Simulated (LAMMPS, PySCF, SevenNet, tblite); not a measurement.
**How well does each level of theory give the bulk modulus of rock-salt NaCl?**

Reference value: 27.6 GPa (measured, 0 K value with the zero-point phonon effect removed; as tabulated in Mejia-Rodriguez and Trickey (2018), arXiv:1807.09216).

Problem. What do ionic model joung2008, GFN1-xTB, SevenNet-l3i5, PBE, PBE0, Hartree–Fock, MP2 give, and how far is each from the reference?

Solution. 
```csv
level (code),value (GPa),cell (Å³/atom),error (%)
"ionic model joung2008 (rigid ions, set for SPC/E water, LAMMPS)",41.2,23.40,+49
GFN1-xTB (tblite),21.1,19.98,-24
SevenNet-l3i5,24.7,23.04,-10.5
PBE (PySCF),23.7 ± 0.7,23.13,-14.1
PBE0 (PySCF),25.2 ± 0.8,22.65,-8.7
Hartree–Fock (PySCF),23.0 ± 0.7,23.85,-16.7
MP2 (PySCF),25.9 ± 0.9,22.20,-6.2
```

Closest of the ranked levels by central value: MP2 (-6.2 %), but its bar overlaps that of PBE0 (-8.7 %), so the order of these two is not settled. The MP2 run leaves the Na 2s and 2p shells uncorrelated. Ionic model joung2008 (+49 %) misses by most.

A ± on a computed value is a rough bar: the spread of its extrapolation, a floor set from checks against published values, or a statistical error. GFN1-xTB: the method was fitted mainly to molecules. GFN1-xTB: the run uses a supercell at the zone centre in place of a k mesh. Each level is taken at its own relaxed cell.

Empirical potentials (ionic model joung2008) are fitted to chosen data: where that held the value shown, agreement is built in, and what lay outside the fit can be far off. Machine-learned potentials (SevenNet-l3i5) are trained on DFT data: a solid inside that data is no test of them.

Differences are worked out from the printed values.
